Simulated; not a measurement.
# PNH (doublet): PBE, BLYP, r2SCAN, B97M-V, PBE0, B3LYP, wB97M-V, B2PLYP over vertical spin and charge gaps, def2-QZVPP, part 2 of 3

Gaussian basis; def2-QZVPP, all electrons in the functionals, frozen cores in the correlation of double hybrids and RPA. Earlier steps stand in the parts before.

### 14 B97M-V, charge 0, doublet

in.yaml

```yaml
crystal:
  periodic: [false, false, false]
  atoms:
    - {symbol: N, position_ang: [0.000000, -0.117899, 1.017231]}
    - {symbol: P, position_ang: [0.000000, 0.031932, -0.514503]}
    - {symbol: H, position_ang: [0.000000, 0.657116, 1.674759]}
basis:
  gaussian: {orbitals: "def2-QZVPP.json"}
magnetization: {spin_polarized: true, initial_magnetization: 1}
hamiltonian: {xc: {name: B97M-V}}
```

On the command line:

```sh
> dft run in.yaml --threads 1 --pin off --events-out ev --progress --plain --max-ram 2393MiB
```

The program printed (excerpt; [...] marks lines left out):

```text
Functional definition: B97M-V
  name "B97M-V"
  cite "Mardirossian & Head-Gordon, J. Chem. Phys. 142, 074111 (2015) doi:10.1063/1.4907719"
  cite "Becke, J. Chem. Phys. 107, 8554 (1997) doi:10.1063/1.475007"
  cite "Vydrov & Van Voorhis, J. Chem. Phys. 133, 244103 (2010) doi:10.1063/1.3521275"
  # Of w^i u^j: cxij and so on, Table III.
[...]
  gx(w, u) = cx00 + cx01*u + cx02*u^2 + (cx10 + cx11*u)*w
[...]
  gos(w, u) = cos00 + cos01*u + cos03*u^3 + cos10*w + cos32*w^3*u^2
[...]
      + integral(e_c_pw_mod_opposite_spin*gos(b97_w_opposite, b97_u_opposite)) + vv10(b, c)
579 factors; their error is unknown
[...]
mean field -10791.92693199 eV, -396.5959997200 hartree, gradient 4.2e-5 eV, S^2 0.755432; 3 other end points of the search recorded, 0 dependent functions left out
reference -10791.92697602 eV, -396.5960013379 hartree; 12, 11 occupied and 145, 146 virtual orbitals, 579 factors
Total energy: -10791.92697602 eV, -396.5960013379 hartree
```

Wall time 9 s (1 thread of Intel Xeon 6975P-C, shared host); peak memory 0.3 GiB.

From the report: ⟨S²⟩ of the determinant 0.755 (pure doublet: 0.75).

### 15 B97M-V, charge 0, quartet

in.yaml: that of step 14 with these lines changed.

```diff
@@ -8,3 +8,3 @@
   gaussian: {orbitals: "def2-QZVPP.json"}
-magnetization: {spin_polarized: true, initial_magnetization: 1}
+magnetization: {spin_polarized: true, initial_magnetization: 3}
 hamiltonian: {xc: {name: B97M-V}}
```

Same command.

The program printed (excerpt; [...] marks lines left out):

```text
Functional definition: B97M-V
  name "B97M-V"
  cite "Mardirossian & Head-Gordon, J. Chem. Phys. 142, 074111 (2015) doi:10.1063/1.4907719"
  cite "Becke, J. Chem. Phys. 107, 8554 (1997) doi:10.1063/1.475007"
  cite "Vydrov & Van Voorhis, J. Chem. Phys. 133, 244103 (2010) doi:10.1063/1.3521275"
  # Of w^i u^j: cxij and so on, Table III.
[...]
  gx(w, u) = cx00 + cx01*u + cx02*u^2 + (cx10 + cx11*u)*w
[...]
  gos(w, u) = cos00 + cos01*u + cos03*u^3 + cos10*w + cos32*w^3*u^2
[...]
      + integral(e_c_pw_mod_opposite_spin*gos(b97_w_opposite, b97_u_opposite)) + vv10(b, c)
579 factors; their error is unknown
[...]
mean field -10788.36828196 eV, -396.4652217435 hartree, gradient 6.1e-6 eV, S^2 3.764656; 4 other end points of the search recorded, 0 dependent functions left out
reference -10788.36832813 eV, -396.4652234400 hartree; 13, 10 occupied and 144, 147 virtual orbitals, 579 factors
Total energy: -10788.36832813 eV, -396.4652234400 hartree
```

Run time: 19 s. Hardware: 1 thread of Intel Xeon 6975P-C, shared host; peak memory 0.34 GiB.

From the report: ⟨S²⟩ of the determinant 3.765 (pure quartet: 3.75).

From charge 0, doublet: +3.559 eV.

### 16 B97M-V, charge 1, singlet

in.yaml: that of step 15 with these lines changed.

```diff
@@ -8,3 +8,4 @@
   gaussian: {orbitals: "def2-QZVPP.json"}
-magnetization: {spin_polarized: true, initial_magnetization: 3}
+total_charge: 1
+magnetization: {spin_polarized: true, initial_magnetization: 0}
 hamiltonian: {xc: {name: B97M-V}}
```

The command is unchanged.

The program printed (excerpt; [...] marks lines left out):

```text
Functional definition: B97M-V
  name "B97M-V"
  cite "Mardirossian & Head-Gordon, J. Chem. Phys. 142, 074111 (2015) doi:10.1063/1.4907719"
  cite "Becke, J. Chem. Phys. 107, 8554 (1997) doi:10.1063/1.475007"
  cite "Vydrov & Van Voorhis, J. Chem. Phys. 133, 244103 (2010) doi:10.1063/1.3521275"
  # Of w^i u^j: cxij and so on, Table III.
[...]
  gx(w, u) = cx00 + cx01*u + cx02*u^2 + (cx10 + cx11*u)*w
[...]
  gos(w, u) = cos00 + cos01*u + cos03*u^3 + cos10*w + cos32*w^3*u^2
[...]
      + integral(e_c_pw_mod_opposite_spin*gos(b97_w_opposite, b97_u_opposite)) + vv10(b, c)
579 factors; their error is unknown
[...]
mean field -10783.77851651 eV, -396.2965509741 hartree, gradient 3.1e-5 eV, S^2 0.000000; 1 other end points of the search recorded, 0 dependent functions left out
reference -10783.77856093 eV, -396.2965526065 hartree; 11, 11 occupied and 146, 146 virtual orbitals, 579 factors
Total energy: -10783.77856093 eV, -396.2965526065 hartree
```

It took 4.7 s on 1 thread of Intel Xeon 6975P-C, shared host; peak memory 0.28 GiB.

From the report: ⟨S²⟩ of the determinant 0.000 (pure singlet: 0.00).

From charge 0, doublet: +8.148 eV.

### 17 B97M-V, charge 1, triplet

in.yaml: that of step 16 with these lines changed.

```diff
@@ -9,3 +9,3 @@
 total_charge: 1
-magnetization: {spin_polarized: true, initial_magnetization: 0}
+magnetization: {spin_polarized: true, initial_magnetization: 2}
 hamiltonian: {xc: {name: B97M-V}}
```

Launched as before.

The program printed (excerpt; [...] marks lines left out):

```text
Functional definition: B97M-V
  name "B97M-V"
  cite "Mardirossian & Head-Gordon, J. Chem. Phys. 142, 074111 (2015) doi:10.1063/1.4907719"
  cite "Becke, J. Chem. Phys. 107, 8554 (1997) doi:10.1063/1.475007"
  cite "Vydrov & Van Voorhis, J. Chem. Phys. 133, 244103 (2010) doi:10.1063/1.3521275"
  # Of w^i u^j: cxij and so on, Table III.
[...]
  gx(w, u) = cx00 + cx01*u + cx02*u^2 + (cx10 + cx11*u)*w
[...]
  gos(w, u) = cos00 + cos01*u + cos03*u^3 + cos10*w + cos32*w^3*u^2
[...]
      + integral(e_c_pw_mod_opposite_spin*gos(b97_w_opposite, b97_u_opposite)) + vv10(b, c)
579 factors; their error is unknown
[...]
mean field -10780.54610887 eV, -396.1777621845 hartree, gradient 6.6e-6 eV, S^2 2.007609; 7 other end points of the search recorded, 0 dependent functions left out
reference -10780.54615603 eV, -396.1777639175 hartree; 12, 10 occupied and 145, 147 virtual orbitals, 579 factors
Total energy: -10780.54615603 eV, -396.1777639175 hartree
```

It took 21 s on 1 thread of Intel Xeon 6975P-C, shared host; peak memory 0.34 GiB.

From the report: ⟨S²⟩ of the determinant 2.008 (pure triplet: 2.00).

From charge 0, doublet: +11.381 eV.

### 18 PBE0, charge 0, doublet

in.yaml: that of step 17 with these lines changed.

```diff
@@ -8,4 +8,4 @@
   gaussian: {orbitals: "def2-QZVPP.json"}
-total_charge: 1
-magnetization: {spin_polarized: true, initial_magnetization: 2}
-hamiltonian: {xc: {name: B97M-V}}
+magnetization: {spin_polarized: true, initial_magnetization: 1}
+hamiltonian: {xc: {name: PBE0}}
+output: {orbitals: {seedname: orbitals}}
```

The command is unchanged.

The program printed (excerpt; [...] marks lines left out):

```text
Functional definition: PBE0
  name "PBE0"
  cite "Adamo & Barone, J. Chem. Phys. 110, 6158 (1999) doi:10.1063/1.478522"
  cite "Perdew, Burke & Ernzerhof, Phys. Rev. Lett. 77, 3865 (1996) doi:10.1103/PhysRevLett.77.3865"
  parent pbe
[...]
611 factors; their error is unknown
[...]
mean field -10789.42087647 eV, -396.5039038780 hartree, gradient 3.4e-5 eV, S^2 0.757063; 1 other end points of the search recorded, 0 dependent functions left out
reference -10789.42089947 eV, -396.5039047233 hartree; 12, 11 occupied and 145, 146 virtual orbitals, 611 factors
Total energy: -10789.42089947 eV, -396.5039047233 hartree
```

It took 2.2 s on 1 thread of Intel Xeon 6975P-C, shared host; peak memory 0.25 GiB.

From the report: ⟨S²⟩ of the determinant 0.757 (pure doublet: 0.75).

### 19 PBE0, charge 0, quartet

in.yaml: that of step 18 with these lines changed.

```diff
@@ -8,3 +8,3 @@
   gaussian: {orbitals: "def2-QZVPP.json"}
-magnetization: {spin_polarized: true, initial_magnetization: 1}
+magnetization: {spin_polarized: true, initial_magnetization: 3}
 hamiltonian: {xc: {name: PBE0}}
```

Launched as before.

The program printed (excerpt; [...] marks lines left out):

```text
Functional definition: PBE0
  name "PBE0"
  cite "Adamo & Barone, J. Chem. Phys. 110, 6158 (1999) doi:10.1063/1.478522"
  cite "Perdew, Burke & Ernzerhof, Phys. Rev. Lett. 77, 3865 (1996) doi:10.1103/PhysRevLett.77.3865"
  parent pbe
[...]
611 factors; their error is unknown
[...]
mean field -10785.93067296 eV, -396.3756412650 hartree, gradient 3.7e-6 eV, S^2 3.764484; 2 other end points of the search recorded, 0 dependent functions left out
reference -10785.93069672 eV, -396.3756421379 hartree; 13, 10 occupied and 144, 147 virtual orbitals, 611 factors
Total energy: -10785.93069672 eV, -396.3756421379 hartree
```

Wall time 7.5 s (1 thread of Intel Xeon 6975P-C, shared host); peak memory 0.34 GiB.

From the report: ⟨S²⟩ of the determinant 3.764 (pure quartet: 3.75).

From charge 0, doublet: +3.490 eV.

### 20 PBE0, charge 1, singlet

in.yaml: that of step 19 with these lines changed.

```diff
@@ -8,3 +8,4 @@
   gaussian: {orbitals: "def2-QZVPP.json"}
-magnetization: {spin_polarized: true, initial_magnetization: 3}
+total_charge: 1
+magnetization: {spin_polarized: true, initial_magnetization: 0}
 hamiltonian: {xc: {name: PBE0}}
```

The command is unchanged.

The program printed (excerpt; [...] marks lines left out):

```text
Functional definition: PBE0
  name "PBE0"
  cite "Adamo & Barone, J. Chem. Phys. 110, 6158 (1999) doi:10.1063/1.478522"
  cite "Perdew, Burke & Ernzerhof, Phys. Rev. Lett. 77, 3865 (1996) doi:10.1103/PhysRevLett.77.3865"
  parent pbe
[...]
611 factors; their error is unknown
[...]
mean field -10781.14892841 eV, -396.1999153940 hartree, gradient 3.6e-5 eV, S^2 0.000000; 1 other end points of the search recorded, 0 dependent functions left out
reference -10781.14895122 eV, -396.1999162321 hartree; 11, 11 occupied and 146, 146 virtual orbitals, 611 factors
Total energy: -10781.14895122 eV, -396.1999162321 hartree
```

Run time: 2.1 s. Hardware: 1 thread of Intel Xeon 6975P-C, shared host.

From the report: ⟨S²⟩ of the determinant 0.000 (pure singlet: 0.00).

From charge 0, doublet: +8.272 eV.

### 21 PBE0, charge 1, triplet

in.yaml: that of step 20 with these lines changed.

```diff
@@ -9,3 +9,3 @@
 total_charge: 1
-magnetization: {spin_polarized: true, initial_magnetization: 0}
+magnetization: {spin_polarized: true, initial_magnetization: 2}
 hamiltonian: {xc: {name: PBE0}}
```

The command is unchanged.

The program printed (excerpt; [...] marks lines left out):

```text
Functional definition: PBE0
  name "PBE0"
  cite "Adamo & Barone, J. Chem. Phys. 110, 6158 (1999) doi:10.1063/1.478522"
  cite "Perdew, Burke & Ernzerhof, Phys. Rev. Lett. 77, 3865 (1996) doi:10.1103/PhysRevLett.77.3865"
  parent pbe
[...]
611 factors; their error is unknown
[...]
mean field -10778.10134764 eV, -396.0879188663 hartree, gradient 5.4e-6 eV, S^2 2.008348; 3 other end points of the search recorded, 0 dependent functions left out
reference -10778.10137220 eV, -396.0879197689 hartree; 12, 10 occupied and 145, 147 virtual orbitals, 611 factors
Total energy: -10778.10137220 eV, -396.0879197689 hartree
```

Wall time 4.5 s (1 thread of Intel Xeon 6975P-C, shared host); peak memory 0.33 GiB.

From the report: ⟨S²⟩ of the determinant 2.008 (pure triplet: 2.00).

From charge 0, doublet: +11.320 eV.

### 22 B3LYP, charge 0, doublet

in.yaml

```yaml
crystal:
  periodic: [false, false, false]
  atoms:
    - {symbol: N, position_ang: [0.000000, -0.117899, 1.017231]}
    - {symbol: P, position_ang: [0.000000, 0.031932, -0.514503]}
    - {symbol: H, position_ang: [0.000000, 0.657116, 1.674759]}
basis:
  gaussian: {orbitals: "def2-QZVPP.json"}
magnetization: {spin_polarized: true, initial_magnetization: 1}
hamiltonian: {xc: {name: B3LYP}}
```

Launched as before.

The program printed (excerpt; [...] marks lines left out):

```text
Functional definition: B3LYP
  name "B3LYP"
  cite "Stephens, Devlin, Chabalowski & Frisch, J. Phys. Chem. 98, 11623 (1994) doi:10.1021/j100096a001"
  cite "Becke, Phys. Rev. A 38, 3098 (1988) doi:10.1103/PhysRevA.38.3098"
  cite "Lee, Yang & Parr, Phys. Rev. B 37, 785 (1988) doi:10.1103/PhysRevB.37.785"
  cite "Vosko, Wilk & Nusair, Can. J. Phys. 58, 1200 (1980) doi:10.1139/p80-159"
[...]
604 factors; their error is unknown
[...]
mean field -10795.35366354 eV, -396.7219297815 hartree, gradient 4.1e-5 eV, S^2 0.755031; 1 other end points of the search recorded, 0 dependent functions left out
reference -10795.35384264 eV, -396.7219363634 hartree; 12, 11 occupied and 145, 146 virtual orbitals, 604 factors
Total energy: -10795.35384264 eV, -396.7219363634 hartree
```

Wall time 1.9 s (1 thread of Intel Xeon 6975P-C, shared host).

From the report: ⟨S²⟩ of the determinant 0.755 (pure doublet: 0.75).

### 23 B3LYP, charge 0, quartet

in.yaml: that of step 22 with these lines changed.

```diff
@@ -8,3 +8,3 @@
   gaussian: {orbitals: "def2-QZVPP.json"}
-magnetization: {spin_polarized: true, initial_magnetization: 1}
+magnetization: {spin_polarized: true, initial_magnetization: 3}
 hamiltonian: {xc: {name: B3LYP}}
```

The command is unchanged.

The program printed (excerpt; [...] marks lines left out):

```text
Functional definition: B3LYP
  name "B3LYP"
  cite "Stephens, Devlin, Chabalowski & Frisch, J. Phys. Chem. 98, 11623 (1994) doi:10.1021/j100096a001"
  cite "Becke, Phys. Rev. A 38, 3098 (1988) doi:10.1103/PhysRevA.38.3098"
  cite "Lee, Yang & Parr, Phys. Rev. B 37, 785 (1988) doi:10.1103/PhysRevB.37.785"
  cite "Vosko, Wilk & Nusair, Can. J. Phys. 58, 1200 (1980) doi:10.1139/p80-159"
[...]
604 factors; their error is unknown
[...]
mean field -10791.67942248 eV, -396.5869039132 hartree, gradient 6.2e-6 eV, S^2 3.760689; 2 other end points of the search recorded, 0 dependent functions left out
reference -10791.67959936 eV, -396.5869104134 hartree; 13, 10 occupied and 144, 147 virtual orbitals, 604 factors
Total energy: -10791.67959936 eV, -396.5869104134 hartree
```

Run time: 14 s. Hardware: 1 thread of Intel Xeon 6975P-C, shared host; peak memory 0.34 GiB.

From the report: ⟨S²⟩ of the determinant 3.761 (pure quartet: 3.75).

From charge 0, doublet: +3.674 eV.

### 24 B3LYP, charge 1, singlet

in.yaml: that of step 23 with these lines changed.

```diff
@@ -8,3 +8,4 @@
   gaussian: {orbitals: "def2-QZVPP.json"}
-magnetization: {spin_polarized: true, initial_magnetization: 3}
+total_charge: 1
+magnetization: {spin_polarized: true, initial_magnetization: 0}
 hamiltonian: {xc: {name: B3LYP}}
```

Same command.

The program printed (excerpt; [...] marks lines left out):

```text
Functional definition: B3LYP
  name "B3LYP"
  cite "Stephens, Devlin, Chabalowski & Frisch, J. Phys. Chem. 98, 11623 (1994) doi:10.1021/j100096a001"
  cite "Becke, Phys. Rev. A 38, 3098 (1988) doi:10.1103/PhysRevA.38.3098"
  cite "Lee, Yang & Parr, Phys. Rev. B 37, 785 (1988) doi:10.1103/PhysRevB.37.785"
  cite "Vosko, Wilk & Nusair, Can. J. Phys. 58, 1200 (1980) doi:10.1139/p80-159"
[...]
604 factors; their error is unknown
[...]
mean field -10787.12374046 eV, -396.4194856867 hartree, gradient 3.2e-5 eV, S^2 0.000000; 1 other end points of the search recorded, 0 dependent functions left out
reference -10787.12392094 eV, -396.4194923193 hartree; 11, 11 occupied and 146, 146 virtual orbitals, 604 factors
Total energy: -10787.12392094 eV, -396.4194923193 hartree
```

Run time: 2.2 s. Hardware: 1 thread of Intel Xeon 6975P-C, shared host.

From the report: ⟨S²⟩ of the determinant 0.000 (pure singlet: 0.00).

From charge 0, doublet: +8.230 eV.

(Continued in part 3 of 3.)
